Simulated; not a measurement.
# SiH₂ (triplet): correlated methods under varied settings at a displaced geometry (v2)

Aim: run SiH₂ (triplet) at one geometry under a spread of methods and options, and see what each costs and gives.

Computed with an electronic-structure code, Gaussian basis. Level: the settings change from run to run.

24 further runs of the same task are left out: 10 that didn't finish, 14 set aside as unsound or not needed.

## Step 1: The geometry

The geometry is a PBE0/def2-TZVP stationary point (not a proven minimum) with its atoms shifted at random (size 0.100 Å).

3 atoms, charge 0, spin multiplicity 3.

Atoms are counted from 1 here; the program's logs count them from 0.

Bond lengths: Si1–H2 1.490 Å, Si1–H3 1.480 Å. Angles: H2–Si1–H3 118.4°.

As a file:

```
Si    0.0085   -0.0502   -0.0005
H    -0.1564    0.7158   -1.2673
H    -0.0798    0.6834    1.2813
```

## Step 2: MP2 on UHF/6-31++G**

File in.yaml:

```yaml
crystal:
  periodic: [false, false, false]
  atoms:
    - {symbol: Si, position_ang: [0.008476, -0.050215, -0.000503]}
    - {symbol: H, position_ang: [-0.156398, 0.715812, -1.267283]}
    - {symbol: H, position_ang: [-0.079778, 0.683387, 1.281285]}
basis:
  gaussian: {orbitals: "6-31++G**", fitting: {mean_field: def2-universal-jkfit}}
magnetization: {spin_polarized: true, initial_magnetization: 2}
correlation: {method: mp2, electrons: outside_noble_gas}
```

On the command line:

```console
$ dft run in.yaml --threads 1 --pin off --events-out ev --progress --plain --max-ram 2393MiB
```

The log of the run:

```text
Functional definition: HF
  name "HF"
  cite "Fock, Z. Phys. 61, 126 (1930) doi:10.1007/BF01340294"
  parent pbe
  exchange = exact_x
  correlation = 0
164 factors; integrals over basis functions are off by at most 3.5e-1 eV
mean field evaluation 1: about -7890.5314 eV, gradient 6.6e0 eV
mean field evaluation 2: about -7891.0857 eV, gradient 2.5e0 eV
mean field evaluation 4: about -7891.2034 eV, gradient 2.8e-1 eV
mean field -7891.20578492 eV, -289.9964637446 hartree, gradient 1.2e-6 eV, S^2 2.005225; 0 other end points of the search recorded, 0 dependent functions left out
5 core orbitals not correlated: weight in the atoms' cores, before any rotation towards them, 1.000 or more for the frozen orbitals, at most 0.000 for the correlated occupied ones
reference -7891.20578492 eV, -289.9964637446 hartree; 4, 2 occupied and 26, 28 virtual orbitals, 164 factors
second order -1.82090088 eV of doubles, -0.00000000 eV of singles
Total energy: -7893.02668581 eV, -290.0633806178 hartree
```

Wall time 0.09 s (1 thread of Arm Neoverse V2, shared host).

From the report: ⟨S²⟩ of the determinant 2.005 (pure triplet: 2.00).

## Step 3: CCSD on ROHF/6-31G*

File in.yaml:

```yaml
crystal:
  periodic: [false, false, false]
  atoms:
    - {symbol: Si, position_ang: [0.008476, -0.050215, -0.000503]}
    - {symbol: H, position_ang: [-0.156398, 0.715812, -1.267283]}
    - {symbol: H, position_ang: [-0.079778, 0.683387, 1.281285]}
basis:
  gaussian: {orbitals: "6-31G*"}
magnetization: {spin_polarized: false, initial_magnetization: 2}
correlation: {method: ccsd, electrons: valence}
scf: {omitted_lower_state_checks: [cluster_reference]}
```

Same command.

The log of the run, shortened:

```text
Functional definition: HF
  name "HF"
  cite "Fock, Z. Phys. 61, 126 (1930) doi:10.1007/BF01340294"
  parent pbe
[...]
229 factors; integrals over basis functions are off by at most 8.3e-4 eV
[...]
mean field -7891.05258955 eV, -289.9908339182 hartree, gradient 2.8e-6 eV, S^2 2.000000; 0 other end points of the search recorded, 0 dependent functions left out
5 core orbitals not correlated: weight in the atoms' cores, before any rotation towards them, 1.000 or more for the frozen orbitals, at most 0.000 for the correlated occupied ones
reference -7891.05258955 eV, -289.9908339182 hartree; 4, 2 occupied and 14, 16 virtual orbitals, 229 factors
second order -1.48667510 eV of doubles, -0.02830642 eV of singles
cycle   1  -1.86242245 eV  change   -3.5e-1 eV  update   5.0e-2
[...]
cycle   9  -2.03087192 eV  change   -4.3e-6 eV  update   2.7e-6
Total energy: -7893.08346146 eV, -290.0654670846 hartree
Checks for a lower state left out: cluster_reference
```

It took 0.18 s on 1 thread of Arm Neoverse V2, shared host.

From the report: correlation -2.0309 eV; T1 0.020; largest double amplitude 0.05.

## Step 4: CCSD(T)/6-31G

File in.yaml:

```yaml
crystal:
  periodic: [false, false, false]
  atoms:
    - {symbol: Si, position_ang: [0.008476, -0.050215, -0.000503]}
    - {symbol: H, position_ang: [-0.156398, 0.715812, -1.267283]}
    - {symbol: H, position_ang: [-0.079778, 0.683387, 1.281285]}
basis:
  gaussian: {orbitals: 6-31G}
magnetization: {spin_polarized: false, initial_magnetization: 2}
hamiltonian: {xc: {name: r2SCAN}}
correlation: {method: ccsd_t, electrons: outside_noble_gas}
scf: {lower_state_search: full}
```

Launched as before.

The log of the run, shortened:

```text
Functional definition: r2SCAN
  name "r2SCAN"
  cite "Furness, Kaplan, Ning, Perdew & Sun, J. Phys. Chem. Lett. 11, 8208 (2020) doi:10.1021/acs.jpclett.0c02405"
  cite "Furness, Kaplan, Ning, Perdew & Sun, J. Phys. Chem. Lett. 11, 9248 (2020) doi:10.1021/acs.jpclett.0c03077"
  parent r2scan
[...]
204 factors; integrals over basis functions are off by at most 2.0e-4 eV
[...]
mean field -7905.38409241 eV, -290.5175069344 hartree, gradient 1.4e-6 eV, S^2 2.000000; 4 other end points of the search recorded, 0 dependent functions left out
5 core orbitals not correlated: weight in the atoms' cores, before any rotation towards them, 1.000 or more for the frozen orbitals, at most 0.000 for the correlated occupied ones
reference -7890.26864543 eV, -289.9620245034 hartree; 4, 2 occupied and 8, 10 virtual orbitals, 204 factors
second order -0.97733932 eV of doubles, -0.06490955 eV of singles
cycle   1  -1.31644633 eV  change   -2.8e-1 eV  update   4.5e-2
[...]
cycle  10  -1.46043772 eV  change    1.6e-6 eV  update   9.9e-7
perturbative correction -0.01388840 eV, -0.0005103894 hartree
Total energy: -7891.74297156 eV, -290.0162049892 hartree
```

Wall time 1.7 s (1 thread of Arm Neoverse V2, shared host).

From the report: correlation -1.4743 eV; T1 0.019; largest double amplitude 0.05. The orbitals are Kohn-Sham ones, so correlation energy and T1 don't compare with those on Hartree-Fock orbitals.

## Step 5: CCSD/STO-3G

File in.yaml:

```yaml
crystal:
  periodic: [false, false, false]
  atoms:
    - {symbol: Si, position_ang: [0.008476, -0.050215, -0.000503]}
    - {symbol: H, position_ang: [-0.156398, 0.715812, -1.267283]}
    - {symbol: H, position_ang: [-0.079778, 0.683387, 1.281285]}
basis:
  gaussian: {orbitals: STO-3G, fitting: {mean_field: def2-universal-jkfit}}
magnetization: {spin_polarized: true, initial_magnetization: 2}
hamiltonian: {xc: {name: r2SCAN}}
correlation: {method: ccsd, electrons: valence}
accuracy: high
```

Same command.

The log of the run, shortened:

```text
Functional definition: r2SCAN
  name "r2SCAN"
  cite "Furness, Kaplan, Ning, Perdew & Sun, J. Phys. Chem. Lett. 11, 8208 (2020) doi:10.1021/acs.jpclett.0c02405"
  cite "Furness, Kaplan, Ning, Perdew & Sun, J. Phys. Chem. Lett. 11, 9248 (2020) doi:10.1021/acs.jpclett.0c03077"
  parent r2scan
[...]
164 factors; integrals over basis functions are off by at most 7.5e-3 eV
[...]
mean field -7813.75368207 eV, -287.1501514637 hartree, gradient 3.1e-8 eV, S^2 2.001842; 0 other end points of the search recorded, 0 dependent functions left out
5 core orbitals not correlated: weight in the atoms' cores, before any rotation towards them, 0.999 or more for the frozen orbitals, at most 0.000 for the correlated occupied ones
reference -7799.72729685 eV, -286.6346913142 hartree; 4, 2 occupied and 2, 4 virtual orbitals, 164 factors
second order -0.66329696 eV of doubles, -0.02889304 eV of singles
cycle   1  -0.93399682 eV  change   -2.4e-1 eV  update   4.4e-2
[...]
cycle  18  -1.09010314 eV  change   4.3e-10 eV  update  6.8e-10
Total energy: -7800.81739999 eV, -286.6747518657 hartree
```

Run time: 1.7 s. Hardware: 1 thread of Arm Neoverse V2, shared host.

From the report: ⟨S²⟩ of the determinant 2.002 (pure triplet: 2.00); correlation -1.0901 eV; T1 0.012; largest double amplitude 0.06. The orbitals are Kohn-Sham ones, so correlation energy and T1 don't compare with those on Hartree-Fock orbitals.

## Step 6: CISD/pcseg-2

File in.yaml:

```yaml
crystal:
  periodic: [false, false, false]
  atoms:
    - {symbol: Si, position_ang: [0.008476, -0.050215, -0.000503]}
    - {symbol: H, position_ang: [-0.156398, 0.715812, -1.267283]}
    - {symbol: H, position_ang: [-0.079778, 0.683387, 1.281285]}
basis:
  gaussian: {orbitals: pcseg-2}
magnetization: {spin_polarized: false, initial_magnetization: 2}
hamiltonian: {pseudopotentials: {relativity: scalar}}
correlation: {active_space: {ras: {orbitals: [2, 2, 53], electrons: 6, max_holes: 2, max_particles: 2}, fixed_orbitals: true}}
accuracy: high
scf: {lower_state_search: full}
```

Same command.

The log of the run:

```text
Functional definition: HF
  name "HF"
  cite "Fock, Z. Phys. 61, 126 (1930) doi:10.1007/BF01340294"
  parent pbe
  exchange = exact_x
  correlation = 0
957 factors; integrals over basis functions are off by at most 3.3e-9 eV
mean field evaluation 1: about -7905.8983 eV, gradient 8.1e0 eV
mean field evaluation 2: about -7905.8996 eV, gradient 8.1e0 eV
mean field evaluation 4: about -7906.6624 eV, gradient 7.5e-1 eV
mean field evaluation 8: about -7906.6688 eV, gradient 1.1e-3 eV
mean field evaluation 16: about -7888.3619 eV, gradient 3.1e1 eV
mean field evaluation 32: about -7892.7695 eV, gradient 3.1e1 eV
mean field evaluation 64: about -7906.6687 eV, gradient 8.3e-2 eV
mean field -7906.66881726 eV, -290.5647197017 hartree, gradient 2.1e-8 eV, S^2 2.000000; 4 other end points of the search recorded, 0 dependent functions left out
reference -7906.66881726 eV, -290.5647197017 hartree; 9, 7 occupied and 53, 55 virtual orbitals, 957 factors
state -7909.56283836 eV, -290.6710730154 hartree
Total energy: -7909.56283836 eV, -290.6710730154 hartree
Relativity: scalar
```

It took 2.3 s on 1 thread of Arm Neoverse V2, shared host.

From the report: 56,464 determinants.

## Step 7: BCCD(T) on UHF/def2-TZVP

File in.yaml:

```yaml
crystal:
  periodic: [false, false, false]
  atoms:
    - {symbol: Si, position_ang: [0.008476, -0.050215, -0.000503]}
    - {symbol: H, position_ang: [-0.156398, 0.715812, -1.267283]}
    - {symbol: H, position_ang: [-0.079778, 0.683387, 1.281285]}
basis:
  gaussian: {orbitals: def2-TZVP}
magnetization: {spin_polarized: true, initial_magnetization: 2}
correlation: {method: bccd_t, electrons: outside_noble_gas}
output: {forces: true}
```

The command is unchanged.

The log of the run, shortened:

```text
Functional definition: HF
  name "HF"
  cite "Fock, Z. Phys. 61, 126 (1930) doi:10.1007/BF01340294"
  parent pbe
[...]
316 factors; integrals over basis functions are off by at most 9.9e-4 eV
[...]
mean field -7891.83021384 eV, -290.0194110839 hartree, gradient 1.4e-6 eV, S^2 2.006255; 0 other end points of the search recorded, 0 dependent functions left out
5 core orbitals not correlated: weight in the atoms' cores, before any rotation towards them, 1.000 or more for the frozen orbitals, at most 0.000 for the correlated occupied ones
reference -7891.83021384 eV, -290.0194110839 hartree; 4, 2 occupied and 40, 42 virtual orbitals, 316 factors
second order -2.27227533 eV of doubles, -0.00000000 eV of singles
cycle   1  -2.71893734 eV  change   -4.5e-1 eV  update   5.4e-2
[...]
cycle  11  -2.89473212 eV  change    2.6e-7 eV  update   1.2e-6
perturbative correction -0.08355873 eV, -0.0030707268 hartree
[...]
Total energy: -7894.80850470 eV, -290.1288612541 hartree
Atom 0 at     0.008476    -0.050215    -0.000503 Å, force    -0.011337     0.041695    -0.153614 eV/Å
Atom 1 at    -0.156398     0.715812    -1.267283 Å, force     0.014118    -0.066498     0.103002 eV/Å
Atom 2 at    -0.079778     0.683387     1.281285 Å, force    -0.002781     0.024803     0.050612 eV/Å
Dipole moment:     0.001225    -0.006993     0.001524 e Å
```

It took 1.9 s on 1 thread of Arm Neoverse V2, shared host.

From the report: ⟨S²⟩ of the determinant 2.006 (pure triplet: 2.00); correlation -2.9783 eV; largest double amplitude 0.04.

## Step 8: CASCI(2,4)/cc-pVDZ

File in.yaml:

```yaml
crystal:
  periodic: [false, false, false]
  atoms:
    - {symbol: Si, position_ang: [0.008476, -0.050215, -0.000503]}
    - {symbol: H, position_ang: [-0.156398, 0.715812, -1.267283]}
    - {symbol: H, position_ang: [-0.079778, 0.683387, 1.281285]}
basis:
  gaussian: {orbitals: cc-pVDZ}
magnetization: {spin_polarized: false, initial_magnetization: 2}
correlation: {active_space: {window: {electrons: 2, orbitals: 4}, fixed_orbitals: true, states: [{multiplicity: 3, weights: [1, 1, 1, 0.5]}], root: 3}}
output: {forces: true}
```

The command is unchanged.

The log of the run, shortened:

```text
Functional definition: HF
  name "HF"
  cite "Fock, Z. Phys. 61, 126 (1930) doi:10.1007/BF01340294"
  parent pbe
[...]
508 factors; integrals over basis functions are off by at most 1.6e-7 eV
[...]
mean field -7891.56725635 eV, -290.0097475746 hartree, gradient 1.2e-6 eV, S^2 2.000000; 0 other end points of the search recorded, 0 dependent functions left out
reference -7891.56725635 eV, -290.0097475746 hartree; 9, 7 occupied and 19, 21 virtual orbitals, 508 factors
state -7891.56725635 eV, -290.0097475746 hartree
state -7885.75551695 eV, -289.7961700909 hartree
state -7885.69899488 eV, -289.7940929432 hartree
state -7882.90653950 eV, -289.6914721005 hartree
[...]
Total energy: -7882.90653950 eV, -289.6914721005 hartree
Atom 0 at     0.008476    -0.050215    -0.000503 Å, force    -0.576212     3.695360     1.740201 eV/Å
Atom 1 at    -0.156398     0.715812    -1.267283 Å, force     0.100732    -1.303135    -4.284509 eV/Å
Atom 2 at    -0.079778     0.683387     1.281285 Å, force     0.475480    -2.392225     2.544308 eV/Å
Dipole moment:     0.067522    -0.400063    -0.004208 e Å
```

Run time: 0.27 s. Hardware: 1 thread of Arm Neoverse V2, shared host.

From the report: 6 determinants; active occupations (of the averaged states) 0.86, 0.43, 0.43, 0.29.

## Step 9: CASSCF(2,4)/6-31G

File in.yaml:

```yaml
crystal:
  periodic: [false, false, false]
  atoms:
    - {symbol: Si, position_ang: [0.008476, -0.050215, -0.000503]}
    - {symbol: H, position_ang: [-0.156398, 0.715812, -1.267283]}
    - {symbol: H, position_ang: [-0.079778, 0.683387, 1.281285]}
basis:
  gaussian: {orbitals: 6-31G}
magnetization: {spin_polarized: false, initial_magnetization: 2}
correlation: {active_space: {window: {electrons: 2, orbitals: 4}, states: [{multiplicity: 3, weights: [0.5, 0.5, 0.5]}]}}
accuracy: high
```

Launched as before.

The log of the run:

```text
Functional definition: HF
  name "HF"
  cite "Fock, Z. Phys. 61, 126 (1930) doi:10.1007/BF01340294"
  parent pbe
  exchange = exact_x
  correlation = 0
348 factors; integrals over basis functions are off by at most 3.4e-9 eV
mean field evaluation 1: about -7889.8477 eV, gradient 6.6e0 eV
mean field evaluation 2: about -7889.8486 eV, gradient 6.6e0 eV
mean field evaluation 4: about -7890.3600 eV, gradient 3.5e-1 eV
mean field evaluation 8: about -7890.3623 eV, gradient 3.4e-4 eV
mean field -7890.36234545 eV, -289.9654679157 hartree, gradient 1.9e-8 eV, S^2 2.000000; 0 other end points of the search recorded, 0 dependent functions left out
reference -7890.36234545 eV, -289.9654679157 hartree; 9, 7 occupied and 8, 10 virtual orbitals, 348 factors
state -7890.27605024 eV, -289.9622966251 hartree
state -7884.25072082 eV, -289.7408698529 hartree
state -7884.20140033 eV, -289.7390573586 hartree
Total energy: -7886.24272380 eV, -289.8140746122 hartree
```

Wall time 0.15 s (1 thread of Arm Neoverse V2, shared host).

From the report: 16 determinants; active occupations (of the averaged states) 1.00, 0.33, 0.33, 0.33.

## Step 10: BCCD on UHF/aug-cc-pVDZ

File in.yaml:

```yaml
crystal:
  periodic: [false, false, false]
  atoms:
    - {symbol: Si, position_ang: [0.008476, -0.050215, -0.000503]}
    - {symbol: H, position_ang: [-0.156398, 0.715812, -1.267283]}
    - {symbol: H, position_ang: [-0.079778, 0.683387, 1.281285]}
basis:
  gaussian: {orbitals: aug-cc-pVDZ}
magnetization: {spin_polarized: true, initial_magnetization: 2}
correlation: {method: bccd, electrons: valence, diis_vectors: 4}
```

Launched as before.

The log of the run, shortened:

```text
Functional definition: HF
  name "HF"
  cite "Fock, Z. Phys. 61, 126 (1930) doi:10.1007/BF01340294"
  parent pbe
[...]
446 factors; integrals over basis functions are off by at most 8.1e-4 eV
[...]
mean field -7891.63868638 eV, -290.0123725797 hartree, gradient 1.9e-6 eV, S^2 2.005992; 0 other end points of the search recorded, 0 dependent functions left out
5 core orbitals not correlated: weight in the atoms' cores, before any rotation towards them, 1.000 or more for the frozen orbitals, at most 0.000 for the correlated occupied ones
reference -7891.63868638 eV, -290.0123725797 hartree; 4, 2 occupied and 36, 38 virtual orbitals, 446 factors
second order -2.06461749 eV of doubles, -0.00000000 eV of singles
cycle   1  -2.51065464 eV  change   -4.5e-1 eV  update   5.3e-2
[...]
cycle  11  -2.68323375 eV  change    1.9e-6 eV  update   2.0e-6
Total energy: -7894.32192013 eV, -290.1109796012 hartree
```

It took 0.63 s on 1 thread of Arm Neoverse V2, shared host.

From the report: ⟨S²⟩ of the determinant 2.006 (pure triplet: 2.00); correlation -2.6832 eV; largest double amplitude 0.03.

## Step 11: The runs in one table

```
                                            level         correlated  functions  energy (eV)    time
                             MP2 on UHF/6-31++G**  outside noble gas         35   -7893.0267  0.09 s
                              CCSD on ROHF/6-31G*            valence         23   -7893.0835  0.18 s
               CCSD(T)/6-31G (on r2SCAN orbitals)  outside noble gas         17   -7891.7430   1.7 s
                 CCSD/STO-3G (on r2SCAN orbitals)            valence         11   -7800.8174   1.7 s
                    CISD/pcseg-2 (relativity set)  outside noble gas         62   -7909.5628   2.3 s
                         BCCD(T) on UHF/def2-TZVP  outside noble gas         49   -7894.8085   1.9 s
CASCI(2,4)/cc-pVDZ (excited root 3 of an average)                            28   -7882.9065  0.27 s
       CASSCF(2,4)/6-31G (mean of several states)                            17   -7886.2427  0.15 s
                          BCCD on UHF/aug-cc-pVDZ            valence         45   -7894.3219  0.63 s
```

## Step 12: Outcome

```
quantity                                 value
    runs                                     9
quickest          MP2 on UHF/6-31++G**, 0.09 s
 slowest  CISD/pcseg-2 (relativity set), 2.3 s
```

**Reading.** Total energies in different bases, with other cores or another treatment of relativity can't be set against each other. CISD/pcseg-2 (relativity set) took 25 times as long as MP2 on UHF/6-31++G**; the jobs differ in more than the method.
